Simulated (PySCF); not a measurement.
**Isomers of C4H10S: computed energies against enthalpies of formation**

**The experiment to reproduce.**

From CRC Handbook of Chemistry and Physics, for the gas at 298.15 K: enthalpy of formation of `CCCCS` -88 kJ/mol; enthalpy of formation of `CCSCC` (diethyl sulfide) -83.5 kJ/mol.

The runs below try to reproduce these values; the comparison stands at the end.

Differences of these values give the isomerisation enthalpies. Geometries: PBE0-D3(BJ)/def2-SVP; runs in PySCF, gas phase, with a dispersion term only where the level names one. Total electronic energies (Eh):

```
SMILES  PBE0-D3(BJ)/def2-SVP  PBE0/pcSseg-1
 CCCCS            -556.07608     -556.26390
 CCSCC            -556.07376     -556.26175
```

Geometry of `CCCCS` (Å):
```
atom  x, y, z in Å
C1    -2.0955    0.5688    0.4225
C2    -0.9221   -0.0264   -0.3395
C3     0.3691   -0.0447    0.4696
C4     1.5421   -0.6292   -0.2980
S5     3.0887   -0.7389    0.6535
H6    -2.3007    0.0016    1.3445
H7    -3.0150    0.5665   -0.1818
H8    -1.8930    1.6111    0.7169
H9    -0.7600    0.5399   -1.2738
H10   -1.1674   -1.0566   -0.6532
H11    0.6190    0.9836    0.7881
H12    0.2260   -0.6209    1.3996
H13    1.7251   -0.0728   -1.2310
H14    1.3317   -1.6706   -0.5912
H15    3.2535    0.5900    0.8325
```

Geometry of `CCSCC` (Å):
```
atom  x, y, z in Å
C1    -1.985    0.276   -0.256
C2    -0.865    1.190    0.203
S3     0.191    0.506    1.512
C4     0.974   -0.898    0.668
C5     1.892   -0.522   -0.479
H6    -2.614   -0.030    0.592
H7    -2.622    0.785   -0.997
H8    -1.596   -0.637   -0.732
H9    -1.272    2.109    0.654
H10   -0.237    1.513   -0.643
H11    1.538   -1.399    1.470
H12    0.199   -1.612    0.345
H13    2.381   -1.418   -0.895
H14    1.341   -0.039   -1.300
H15    2.674    0.176   -0.143
```

Zero-point and thermal terms are left out, so the computed numbers are electronic energies.

## Comparison

Relative to `CCCCS`, the lowest by measurement, in kJ/mol (measured: enthalpies at 298.15 K; computed: electronic energies):

```csv
SMILES,measured,PBE0-D3(BJ)/def2-SVP,PBE0/pcSseg-1
CCCCS,0.0,0.0,0.0
CCSCC,4.5,6.1,5.6
```

Measured values: -88 kJ/mol (298.15 K; CRC Handbook of Chemistry and Physics) for the first row; the others come from the same table. Unsigned miss: PBE0/pcSseg-1 1.1, PBE0-D3(BJ)/def2-SVP 1.6 kJ/mol. One conformer stands for `CCCCS` and `CCSCC`, not necessarily the lowest, while the measurement averages over conformers. Where a level misses, the cause wasn't examined.

Wall times with 15 atoms in the input: PBE0/pcSseg-1 NMR shielding (2 runs), 14 s each; PBE0-D3(BJ)/def2-SVP geometry optimisation (2 runs), 16 s each. They ran on one thread (processor not recorded). The times give a sense of scale, and aren't a controlled comparison.
